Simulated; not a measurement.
According to the unnamed program at the PBEsol level (PAW), Rh in the fcc (Cu type) structure (Fm-3m) relaxes to a = 3.780 Å. Rh has 12 nearest neighbours from 2.67 Å (cuboctahedral).

Electronic character: metallic (no gap). Gap from PBEsol with spin–orbit coupling: none (metallic).

An equation-of-state fit gives a bulk modulus of 295 GPa. The relaxed-ion elastic constants in GPa are C11 = 468, C12 = 209, C44 = 210. The elastic constants imply a Debye temperature near 514 K.

Measured, for comparison: a (Å) 3.794 [static lattice; 0 K; as given in Daniel Mejia-Rodriguez, S. B. Trickey, Physical review. B. (2018), arXiv:1807.09216] against 3.780; B₀ (GPa) 271 [static lattice; 0 K; as given in H. Levämäki, M. P. J. Punkkinen, K. Kokko et al., Physical Review B (2014), arXiv:1402.3671] against 295; C11 (GPa) 413 [temperature not stated; as given in Michael J. Mehl, Dimitrios A. Papaconstantopoulos, Physical review. B, Condensed matter (1996), arXiv:mtrl-th/9602003] against 468. The calculation is for a static lattice.

The PBEsol relaxation kept the symmetry of its start. No spin polarisation was allowed. As this level gives no gap, shear constants depend on the k-mesh and smearing (Fermi–Dirac, 0.1 eV here). On the denser mesh and wider smearing of the elastic run this cell carries a stress of 0.4 GPa. Spin–orbit coupling is left out wherever it is not named.

Potentials: the earlier of the program's two PAW sets. The files were generated under PBE; for other functionals the program regenerates the frozen cores, and for LDA and PBEsol the local potential too.
